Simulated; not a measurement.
# AlCO (sextet): the correlation ladder, cc-pVDZ

Aim: climb from Hartree-Fock through coupled cluster and multireference methods for AlCO (sextet) at one geometry and basis, and see what each rung misses.

Method: cc-pVDZ, core rule «outside noble gas», up to 7 orbitals frozen; program: unnamed code, Gaussian basis.

The runs, in order: UHF; CCSD(T) on ROHF; CCSD(T) on UHF; BCCD(T) on ROHF; CISD; CCSDT(Q) on ROHF; CCSDT(Q) on UHF; CASSCF and MRCISD+Q, 11 electrons in 11 orbitals; CASSCF and NEVPT2, 11 electrons in 11 orbitals.

28 further runs of the same task are left out: 2 for a known fault of the program, 8 that didn't finish, 18 set aside as unsound or not needed.

### Step 1. The geometry

The geometry is a PBE0/def2-TZVP stationary point (not a proven minimum) of the parent state, kept for this charge and spin.

3 atoms, charge 0, spin multiplicity 6.

Atoms are counted from 1 here; the program's logs count them from 0.

Bond lengths: Al1–C2 1.847 Å, C2–O3 1.158 Å. Angles: Al1–C2–O3 180.0°.

In the tables R marks a restricted open-shell determinant and U an unrestricted one; 'valence' is the active space of 11 electrons in 11 orbitals; energies count from the table's Hartree-Fock row.

### Step 2. UHF

in.yaml reads:

```yaml
crystal:
  periodic: [false, false, false]
  atoms:
    - {symbol: Al, position_ang: [0.000000, 0.000000, 1.617200]}
    - {symbol: C, position_ang: [0.000000, 0.000000, -0.229400]}
    - {symbol: O, position_ang: [0.000000, 0.000000, -1.387800]}
basis:
  gaussian: {orbitals: cc-pVDZ}
magnetization: {spin_polarized: true, initial_magnetization: 5}
hamiltonian: {xc: hf}
output: {orbitals: {seedname: orbitals}}
```

Launch:

```console
$ dft run in.yaml --threads 1 --pin off --events-out ev --progress --plain --max-ram 2393MiB
```

Log:

```text
Functional definition: HF
  name "HF"
  cite "Fock, Z. Phys. 61, 126 (1930) doi:10.1007/BF01340294"
  parent pbe
  exchange = exact_x
  correlation = 0
444 factors; integrals over basis functions are off by at most 1.3e-3 eV
mean field evaluation 1: about -9639.9881 eV, gradient 1.4e1 eV
mean field evaluation 2: about -9639.9941 eV, gradient 1.4e1 eV
mean field evaluation 4: about -9641.9322 eV, gradient 2.5e0 eV
mean field evaluation 8: about -9642.0500 eV, gradient 1.1e-1 eV
mean field evaluation 16: about -9642.0830 eV, gradient 4.4e-1 eV
mean field evaluation 32: about -9642.0502 eV, gradient 5.0e-2 eV
mean field evaluation 64: about -9642.2169 eV, gradient 1.3e0 eV
mean field evaluation 96: about -9642.0502 eV, gradient 4.4e-3 eV
mean field -9642.26110691 eV, -354.3465599197 hartree, gradient 8.0e-6 eV, S^2 8.769225; 3 other end points of the search recorded, 0 dependent functions left out
reference -9642.26110691 eV, -354.3465599197 hartree; 16, 11 occupied and 30, 35 virtual orbitals, 444 factors
Total energy: -9642.26110691 eV, -354.3465599197 hartree
```

It took 1.2 s on 1 thread of Arm Neoverse V2, shared host.

From the report: ⟨S²⟩ of the determinant 8.769 (pure sextet: 8.75).

### Step 3. CCSD(T) on ROHF

Changes to in.yaml since step 2:

```diff
@@ -8,4 +8,3 @@
   gaussian: {orbitals: cc-pVDZ}
-magnetization: {spin_polarized: true, initial_magnetization: 5}
-hamiltonian: {xc: hf}
-output: {orbitals: {seedname: orbitals}}
+magnetization: {spin_polarized: false, initial_magnetization: 5}
+correlation: {method: ccsd_t, electrons: outside_noble_gas}
```

The command is unchanged.

Log, shortened:

```text
Functional definition: HF
  name "HF"
  cite "Fock, Z. Phys. 61, 126 (1930) doi:10.1007/BF01340294"
  parent pbe
[...]
444 factors; integrals over basis functions are off by at most 1.3e-3 eV
[...]
mean field -9641.98795357 eV, -354.3365217195 hartree, gradient 2.0e-6 eV, S^2 8.750000; 14 other end points of the search recorded, 0 dependent functions left out
[...]
determinant -9641.98795357 eV, -354.3365217195 hartree, with singles and doubles -9649.40825563 eV, -354.6092127906 hartree
determinant -9641.75119840 eV, -354.3278211274 hartree, with singles and doubles -9649.13099296 eV, -354.5990235755 hartree
determinant -9639.47146222 eV, -354.2440423681 hartree, with singles and doubles -9647.85796250 eV, -354.5522405689 hartree
determinant -9639.25617830 eV, -354.2361308299 hartree, with singles and doubles -9646.92766382 eV, -354.5180527228 hartree
determinant -9639.14391797 eV, -354.2320053391 hartree, with singles and doubles -9647.82348779 eV, -354.5509736465 hartree
determinant -9639.10453738 eV, -354.2305581289 hartree, with singles and doubles -9647.85710149 eV, -354.5522089274 hartree
determinant -9641.98795357 eV, -354.3365217195 hartree, with singles and doubles -9649.41287992 eV, -354.6093827302 hartree
determinant -9641.75119840 eV, -354.3278211274 hartree, with singles and doubles -9649.13231395 eV, -354.5990721208 hartree
7 core orbitals not correlated: weight in the atoms' cores, before any rotation towards them, 1.000 or more for the frozen orbitals, at most 0.000 for the correlated occupied ones
reference -9641.98795357 eV, -354.3365217195 hartree; 9, 4 occupied and 30, 35 virtual orbitals, 444 factors
second order -6.46754608 eV of doubles, -0.17104106 eV of singles
cycle   1  -7.42492688 eV  change   -5.3e-7 eV  update   1.1e-6
perturbative correction -0.18950671 eV, -0.0069642431 hartree
Total energy: -9649.60238716 eV, -354.6163469927 hartree
```

Wall time 7 s (1 thread of Arm Neoverse V2, shared host).

From the report: correlation -7.6144 eV; T1 0.022; largest double amplitude 0.04.

### Step 4. CCSD(T) on UHF

Changes to in.yaml since step 3:

```diff
@@ -8,3 +8,3 @@
   gaussian: {orbitals: cc-pVDZ}
-magnetization: {spin_polarized: false, initial_magnetization: 5}
+magnetization: {spin_polarized: true, initial_magnetization: 5}
 correlation: {method: ccsd_t, electrons: outside_noble_gas}
```

The command is unchanged.

Log, shortened:

```text
Functional definition: HF
  name "HF"
  cite "Fock, Z. Phys. 61, 126 (1930) doi:10.1007/BF01340294"
  parent pbe
[...]
444 factors; integrals over basis functions are off by at most 1.3e-3 eV
[...]
mean field -9642.26110691 eV, -354.3465599197 hartree, gradient 1.4e-6 eV, S^2 8.769225; 13 other end points of the search recorded, 0 dependent functions left out
determinant -9642.26110691 eV, -354.3465599197 hartree, with singles and doubles -9649.41452065 eV, -354.6094430259 hartree
determinant -9642.05023739 eV, -354.3388106076 hartree, with singles and doubles -9649.13865312 eV, -354.5993050811 hartree
determinant -9639.69093599 eV, -354.2521078806 hartree, with singles and doubles -9647.87589564 eV, -354.5528995996 hartree
determinant -9639.49229190 eV, -354.2448078448 hartree, with singles and doubles -9646.93400644 eV, -354.5182858099 hartree
determinant -9639.42975543 eV, -354.2425096719 hartree, with singles and doubles -9647.83700228 eV, -354.5514702949 hartree
determinant -9642.26110691 eV, -354.3465599197 hartree, with singles and doubles -9649.41907084 eV, -354.6096102423 hartree
determinant -9642.05023739 eV, -354.3388106076 hartree, with singles and doubles -9649.14019045 eV, -354.5993615768 hartree
7 core orbitals not correlated: weight in the atoms' cores, before any rotation towards them, 1.000 or more for the frozen orbitals, at most 0.000 for the correlated occupied ones
reference -9642.26110691 eV, -354.3465599197 hartree; 9, 4 occupied and 30, 35 virtual orbitals, 444 factors
second order -6.33290487 eV of doubles, -0.00000000 eV of singles
cycle   1  -7.15796484 eV  change   -9.0e-7 eV  update   1.6e-6
perturbative correction -0.18364050 eV, -0.0067486641 hartree
Total energy: -9649.60271225 eV, -354.6163589396 hartree
```

Run time: 6.5 s. Hardware: 1 thread of Arm Neoverse V2, shared host.

From the report: ⟨S²⟩ of the determinant 8.769 (pure sextet: 8.75); correlation -7.3416 eV; T1 0.021; largest double amplitude 0.04.

### Step 5. BCCD(T) on ROHF

Changes to in.yaml since step 4:

```diff
@@ -8,3 +8,3 @@
   gaussian: {orbitals: cc-pVDZ}
-magnetization: {spin_polarized: true, initial_magnetization: 5}
-correlation: {method: ccsd_t, electrons: outside_noble_gas}
+magnetization: {spin_polarized: false, initial_magnetization: 5}
+correlation: {method: bccd_t, electrons: outside_noble_gas}
```

The command is unchanged.

Log, shortened:

```text
Functional definition: HF
  name "HF"
  cite "Fock, Z. Phys. 61, 126 (1930) doi:10.1007/BF01340294"
  parent pbe
[...]
444 factors; integrals over basis functions are off by at most 1.3e-3 eV
[...]
mean field -9641.98795357 eV, -354.3365217195 hartree, gradient 2.0e-6 eV, S^2 8.750000; 14 other end points of the search recorded, 0 dependent functions left out
[...]
determinant -9641.98795357 eV, -354.3365217195 hartree, with singles and doubles -9649.40825563 eV, -354.6092127906 hartree
determinant -9641.75119840 eV, -354.3278211274 hartree, with singles and doubles -9649.13099296 eV, -354.5990235755 hartree
determinant -9639.47146222 eV, -354.2440423681 hartree, with singles and doubles -9647.85796250 eV, -354.5522405689 hartree
determinant -9639.25617830 eV, -354.2361308299 hartree, with singles and doubles -9646.92766382 eV, -354.5180527228 hartree
determinant -9639.14391797 eV, -354.2320053391 hartree, with singles and doubles -9647.82348779 eV, -354.5509736465 hartree
determinant -9639.10453738 eV, -354.2305581289 hartree, with singles and doubles -9647.85710149 eV, -354.5522089274 hartree
determinant -9641.98795357 eV, -354.3365217195 hartree, with singles and doubles -9649.41287992 eV, -354.6093827302 hartree
determinant -9641.75119840 eV, -354.3278211274 hartree, with singles and doubles -9649.13231395 eV, -354.5990721208 hartree
7 core orbitals not correlated: weight in the atoms' cores, before any rotation towards them, 1.000 or more for the frozen orbitals, at most 0.000 for the correlated occupied ones
reference -9641.98795357 eV, -354.3365217195 hartree; 9, 4 occupied and 30, 35 virtual orbitals, 444 factors
second order -6.46754608 eV of doubles, -0.17104106 eV of singles
cycle   1  -7.41766616 eV  change    7.3e-3 eV  update   8.5e-3
[...]
cycle  10  -7.41520031 eV  change    8.2e-6 eV  update   7.6e-6
perturbative correction -0.19784759 eV, -0.0072707648 hartree
Total energy: -9649.60100147 eV, -354.6162960694 hartree
```

It took 8 s on 1 thread of Arm Neoverse V2, shared host.

From the report: correlation -7.6130 eV; largest double amplitude 0.04.

### Step 6. CISD

Changes to in.yaml since step 5:

```diff
@@ -9,2 +9,2 @@
 magnetization: {spin_polarized: false, initial_magnetization: 5}
-correlation: {method: bccd_t, electrons: outside_noble_gas}
+correlation: {active_space: {ras: {orbitals: [4, 5, 30], electrons: 13, max_holes: 2, max_particles: 2}, fixed_orbitals: true}}
```

Same command.

Log:

```text
Functional definition: HF
  name "HF"
  cite "Fock, Z. Phys. 61, 126 (1930) doi:10.1007/BF01340294"
  parent pbe
  exchange = exact_x
  correlation = 0
444 factors; integrals over basis functions are off by at most 1.3e-3 eV
mean field evaluation 1: about -9640.2426 eV, gradient 1.4e1 eV
mean field evaluation 2: about -9640.2483 eV, gradient 1.4e1 eV
mean field evaluation 4: about -9641.7114 eV, gradient 1.7e0 eV
mean field evaluation 8: about -9641.7512 eV, gradient 7.3e-4 eV
mean field evaluation 16: about -9641.9349 eV, gradient 7.6e-1 eV
mean field evaluation 32: about -9641.7512 eV, gradient 1.3e-6 eV
mean field evaluation 64: about -9641.9880 eV, gradient 2.7e-6 eV
mean field evaluation 96: about -9641.7512 eV, gradient 2.8e-4 eV
mean field evaluation 128: about -9641.7512 eV, gradient 2.8e-4 eV
mean field -9641.98795357 eV, -354.3365217195 hartree, gradient 2.0e-6 eV, S^2 8.750000; 11 other end points of the search recorded, 0 dependent functions left out
reference -9641.98795357 eV, -354.3365217195 hartree; 16, 11 occupied and 30, 35 virtual orbitals, 444 factors
state -9648.95342945 eV, -354.5924982368 hartree
Total energy: -9648.95342945 eV, -354.5924982368 hartree
```

Run time: 19 s. Hardware: 1 thread of Arm Neoverse V2, shared host.

From the report: 183,074 determinants.

(Continued in part 2 of 2.)
